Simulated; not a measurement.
**HF/STO-3G run of C2H4O (oxirane)**

Aim: the vertical electron affinity of C2H4O (oxirane) at HF/STO-3G, from 2 runs. 

Program for the calculation: unnamed code.

51 further runs of the same task are left out: 51 set aside as unsound or not needed.

**What is known from experiment.**

Oxirane is a three-membered ring of two CH$_2$ groups bridged by oxygen, with $C_{2v}$ symmetry; its $b$ axis is the twofold axis through the oxygen atom, its $a$ axis runs along the C–C direction, and its $c$ axis is normal to the ring [3]. The ground-state rotational constants of the main isotopologue, from millimetre and submillimetre spectra of the room-temperature gas, are $A = 25483.86273(9)$, $B = 22120.87303(7)$ and $C = 14097.82581(8)$ MHz in the A reduction, representation I$^r$ [1]. Figures in parentheses are one standard deviation in the last digits, here and below.

The same reduction and representation serve for two rarer species observed in natural abundance. With one $^{13}$C the constants are $A = 25291.99778(17)$, $B = 21597.97459(13)$ and $C = 13825.77925(14)$ MHz; with $^{18}$O they are $A = 23992.43450(20)$, $B = 22121.17197(14)$ and $C = 13628.24006(9)$ MHz [1]. Because oxygen lies on the $b$ axis, its substitution lowers $A$ and $C$ but leaves $B$ within 0.3 MHz of the main species.

Deuterated samples were synthesized, and their constants are given in the S reduction, representation III$^l$. For c-C$_2$H$_3$DO they are $A = 24252.67022(4)$, $B = 19905.49384(4)$ and $C = 13327.59208(5)$ MHz [2]. For c-CD$_2$CH$_2$O, with both deuterium atoms on one carbon, they are $A = 23062.78667(4)$, $B = 18013.45132(3)$ and $C = 12727.73591(3)$ MHz [3]. For the main species, changing the reduction or representation moves the constants by up to a few hundredths of a megahertz [1], far more than the fit uncertainties, so the convention has to be matched before the last digits are compared.

All these constants include zero-point vibration, which typically places them below the values for the static equilibrium structure by something of the order of 1%.

The dipole moment of the main isotopologue lies along $b$ and is 1.90 D [1][2][3]. All three papers take it from one earlier measurement, raised by 0.02 D to follow a newer reference value for the dipole of OCS.

Sources

[1] "Rotational spectroscopy of isotopic oxirane, $c$-C$_2$H$_4$O" (2022, arXiv:2201.09266)
[2] "Rotational spectroscopy of mono-deuterated oxirane ($c$-C$_2$H$_3$DO) and its detection towards IRAS 16293$-$2422 B" (2022, arXiv:2209.01414)
[3] "Rotational spectroscopy of oxirane-\textit{2,2}-$d_2$, $c$-CD$_2$CH$_2$O, and its tentative detection toward IRAS 16293$-$2422~B" (2023, arXiv:2304.12045)

The runs below aren't set against these values.

**1. The system as given**

The species is C2H4O (7 atoms), meant as a singlet with charge 0. SMILES: `C1CO1`. The coordinates come from a PBE0-D4/def2-TZVP relaxation.

Bond lengths: C1–C2 1.458 Å, C1–O3 1.416 Å, C2–O3 1.416 Å, C1–H4 1.087 Å, C1–H5 1.087 Å, C2–H6 1.087 Å, C2–H7 1.087 Å. Some angles: C1–C2–O3 59.0°, C2–C1–O3 59.0°, C1–O3–C2 62.0°, C1–C2–H6 119.5°, C1–C2–H7 119.5°, O3–C2–H6 115.3°, O3–C2–H7 115.3°, C2–C1–H4 119.5°, C2–C1–H5 119.5°, O3–C1–H4 115.3°.

**2. A single-point energy at HF/STO-3G**

File in.yaml:

```yaml
basis:
  gaussian: {orbitals: STO-3G}
crystal:
  periodic: [false, false, false]
  atoms:
    - {symbol: C, position_ang: [-0.604500, -0.272900, -0.303700]}
    - {symbol: C, position_ang: [0.650000, 0.164200, 0.297000]}
    - {symbol: O, position_ang: [-0.339900, 1.100600, -0.086300]}
    - {symbol: H, position_ang: [-0.619200, -0.584700, -1.344900]}
    - {symbol: H, position_ang: [-1.378400, -0.703100, 0.326900]}
    - {symbol: H, position_ang: [0.797000, 0.054800, 1.368500]}
    - {symbol: H, position_ang: [1.556200, 0.173200, -0.303300]}
accuracy: high
hamiltonian: {xc: hf}
output: {orbitals: {seedname: orbitals}}
```

On the command line:

```bash
$ dft run in.yaml --threads 1 --pin off --max-ram 3480MiB --events-out events.jsonl --progress --plain --runs-dir runs
```

What it wrote:

```text
Warning: RAYON_NUM_THREADS=1 ignored (pool sized by the plan → 1); use --threads N
Functional definition: HF
  name "HF"
  exchange = exact_x
  correlation = 0
352 factors; integrals over basis functions are off by at most 4.9e-9 eV
mean field evaluation 1: about -4104.7361 eV, gradient 2.4e1 eV
mean field evaluation 2: about -4104.8903 eV, gradient 2.4e1 eV
mean field evaluation 4: about -4106.9251 eV, gradient 1.5e0 eV
mean field evaluation 8: about -4106.9345 eV, gradient 4.3e-6 eV
mean field -4106.93451164 eV, -150.9270595225 hartree, gradient 4.6e-9 eV, S^2 0.000000; 0 other end points of the search recorded, 0 dependent functions left out
reference -4106.93451164 eV, -150.9270595225 hartree; 12, 12 occupied and 7, 7 virtual orbitals, 352 factors
Total energy: -4106.93451164 eV, -150.9270595225 hartree
```

Wall time 0.12 s (1 thread of Arm Neoverse V1, shared host).

**3. The doublet anion at the same level**

File run.yaml:

```yaml
basis:
  gaussian:
    orbitals: STO-3G
crystal:
  periodic: [false, false, false]
  atoms:
    - {symbol: C, position_ang: [-0.604500, -0.272900, -0.303700]}
    - {symbol: C, position_ang: [0.650000, 0.164200, 0.297000]}
    - {symbol: O, position_ang: [-0.339900, 1.100600, -0.086300]}
    - {symbol: H, position_ang: [-0.619200, -0.584700, -1.344900]}
    - {symbol: H, position_ang: [-1.378400, -0.703100, 0.326900]}
    - {symbol: H, position_ang: [0.797000, 0.054800, 1.368500]}
    - {symbol: H, position_ang: [1.556200, 0.173200, -0.303300]}
total_charge: -1
accuracy: high
output: {orbitals: {seedname: orbitals}}
magnetization:
  spin_polarized: true
  initial_magnetization: 1
hamiltonian:
  xc: hf
```

On the command line:

```bash
$ dft run run.yaml --threads 1 --pin off --max-ram 3480MiB --events-out events.jsonl --progress --plain --runs-dir runs
```

What it wrote:

```text
Warning: RAYON_NUM_THREADS=1 ignored (pool sized by the plan → 1); use --threads N
Functional definition: HF
  name "HF"
  exchange = exact_x
  correlation = 0
354 factors; integrals over basis functions are off by at most 4.9e-9 eV
mean field evaluation 1: about -4093.8785 eV, gradient 1.3e1 eV
mean field evaluation 2: about -4094.1257 eV, gradient 1.3e1 eV
mean field evaluation 4: about -4095.5134 eV, gradient 1.5e0 eV
mean field evaluation 8: about -4095.5464 eV, gradient 1.8e-2 eV
mean field -4095.54644256 eV, -150.5085557032 hartree, gradient 1.1e-8 eV, S^2 0.777680; 0 other end points of the search recorded, 0 dependent functions left out
reference -4095.54644256 eV, -150.5085557032 hartree; 13, 12 occupied and 6, 7 virtual orbitals, 354 factors
Total energy: -4095.54644256 eV, -150.5085557032 hartree
```

Run time: 0.14 s. Hardware: 1 thread of Arm Neoverse V1, shared host.

**4. What came out**

At HF/STO-3G:

| quantity | value |
| --- | --- |
| singlet C2H4O: total energy | -150.92706 Eh |
| singlet C2H4O: HOMO energy | -9.94 eV |
| singlet C2H4O: LUMO energy | 12.58 eV |
| singlet C2H4O: HOMO–LUMO gap | 22.52 eV |
| doublet anion: total energy | -150.50856 Eh |
| doublet anion: HOMO energy (highest over α and β) | 10.23 eV |
| doublet anion: LUMO energy (lowest over α and β) | 24.50 eV |
| doublet anion: ⟨S²⟩ | 0.778 |
| vertical electron affinity (to the doublet anion) | -11.388 eV |

In words: The anion lies 11.39 eV (263 kcal/mol) above the neutral: the electron isn't bound at this level, and such a value depends on the basis. Without diffuse functions anions come out too high. Hartree–Fock misses the correlation that binds many anions. In a minimal basis such a difference can be off by several eV, whatever the method. The HOMO (doublet anion) lies at positive energy, 10.23 eV: the electron is unbound at this level or held by a compact basis; values depend on the basis.
